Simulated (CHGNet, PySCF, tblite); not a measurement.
# Ladder of methods for the equilibrium lattice constant a of zinc-blende GaP

Reference value: 5.439 Å (measured, static lattice: zero-point anharmonic expansion removed; as tabulated in Mejia-Rodriguez and Trickey (2018), arXiv:1807.09216).

Put these levels in order of the equilibrium lattice constant a that they give for zinc-blende GaP, smallest first, counting levels within 0.02 Å of each other as tied: CHGNet 0.3.0 (CHGNet), GFN2-xTB (tblite), PBE (PySCF).

CHGNet 0.3.0 (5.502 Å) and PBE (5.520 ± 0.02 Å) tied, then GFN2-xTB (5.687 Å)

Errors against the reference: GFN2-xTB +4.56 %, CHGNet 0.3.0 +1.16 %, PBE +1.49 %.

A ± on a computed value is a rough bar: the spread of its extrapolation, a floor set from checks against published values, or a statistical error. GFN2-xTB: the method was fitted mainly to molecules. GFN2-xTB: the run uses a supercell at the zone centre in place of a k mesh.

Machine-learned potentials (CHGNet 0.3.0) are trained on DFT data, which may include these solids.

Differences are worked out from the printed values.
